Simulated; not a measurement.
Ladder of methods for the band gap of Ga2O3 (C2/m, No. 12)

Reference value: 4.85 ± 0.1 eV (measured, room temperature, no zero-point or thermal correction, ARPES, indirect, as cited; as tabulated in Mengle et al. (2016), arXiv:1902.02681).

What do LDA, PBEsol, PBE-D3(BJ), PBE-D4, r²SCAN, r²SCAN-D4, r²SCAN+rVV10, HSE06, PBE0 give, and how far is each from the reference?


```
level (code)           value (eV)  cell (Å³/atom)  difference (eV)
---------------------  ----------  --------------  ---------------
LDA                 2.50           10.22            -2.35
PBEsol              2.22           10.56            -2.63
PBE-D3(BJ)          2.15           10.76            -2.70
PBE-D4              2.23           10.67            -2.62
r²SCAN              3.03           10.50            -1.82
r²SCAN-D4           3.10           10.41            -1.75
r²SCAN+rVV10        3.05           10.42            -1.80
HSE06               4.19           10.51            -0.66
PBE0                4.90           10.51            +0.05
```

Nearest, and too close to rank with a margin of 0.34 eV (twice that across the reference) picked here for doubts on the reference and the settings, and for temperature and zero-point motion: PBE0 (+0.05 eV), HSE06 (-0.66 eV). Farthest off: PBEsol (-2.63 eV), PBE-D3(BJ) (-2.70 eV), PBE-D4 (-2.62 eV). Within 1 eV: HSE06, PBE0.

Semilocal Kohn–Sham gaps run low as a rule, and all computed values are for a static lattice, while measured ones hold electron–phonon shifts unless said otherwise. Spin–orbit coupling is included only where a level's name says +SOC; with heavier elements it mostly lowers gaps and can invert bands.  LDA, PBEsol, PBE-D3(BJ), PBE-D4, r²SCAN, r²SCAN-D4, r²SCAN+rVV10, HSE06, PBE0: the gap is read on the k mesh or supercell of the run alone and can be too large. LDA, PBEsol, PBE-D3(BJ), PBE-D4, r²SCAN, r²SCAN-D4, r²SCAN+rVV10: the relaxation could not lower the start's symmetry, so the cell can be a saddle point above a distorted one. Values are at the level's own relaxed cell; HSE06 at the r²SCAN cell; PBE0 at the r²SCAN cell. K meshes differ between the levels. The program's density-functional and Hartree–Fock values are scalar-relativistic unless marked +SOC, with PAW data made under PBE.

Differences are worked out from the printed values.

The program is a code for electronic structure.
